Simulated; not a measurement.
According to the unnamed program at the r²SCAN level (PAW), TiPbO3 in the cubic perovskite structure (Pm-3m) relaxes to a = 3.935 Å. Pb has 12 nearest neighbours from 2.78 Å (cuboctahedral); Ti has 6 nearest neighbours from 1.97 Å (octahedral). Against the elements it lies at -2489 meV/atom, with no fitted shifts.

It is gapped at this level: 1.92 eV (smallest direct gap 1.92 eV). The valence maximum lies at X and the conduction minimum at Γ. The screened hybrid HSE06 puts the gap at 2.72 eV. Gap from r²SCAN with spin–orbit coupling: 1.88 eV. The hole mass is 0.24, 0.76, 0.76 mₑ (principal values).

The bulk modulus is 193 GPa. The relaxed-ion elastic constants in GPa are C11 = 320, C12 = 129, C44 = 109. The elastic constants imply a Debye temperature near 509 K. Perturbation theory gives ε∞ = 7.59. Born charges are Pb +3.87, Ti +7.09, O -3.65 e. The phonon dispersion is unstable, down to 174i cm⁻¹. Without the LO–TO term the highest mode at Γ lies at 485 cm⁻¹. Bader charges are Pb +1.45, Ti +2.35, O -1.27 e.

Measured, for comparison: a (Å) 3.930 [0 K or low temperature; 0 K; as given in D. I. Bilc, R. Orlando, R. Shaltaf et al., Physical Review B (2008), arXiv:0805.0753] against 3.935. The calculation is for a static lattice.

This is a known high-temperature phase of the composition, computed here at zero pressure and temperature. Symmetry was held in the r²SCAN relaxation. The run is not spin-polarised. The references are the lowest solids computed at this level, not always the standard phases (solids in place of the gases). Scalar-relativistic: spin–orbit coupling is off unless named, which matters more the heavier the elements.

Potentials: the later of the program's two PAW sets.
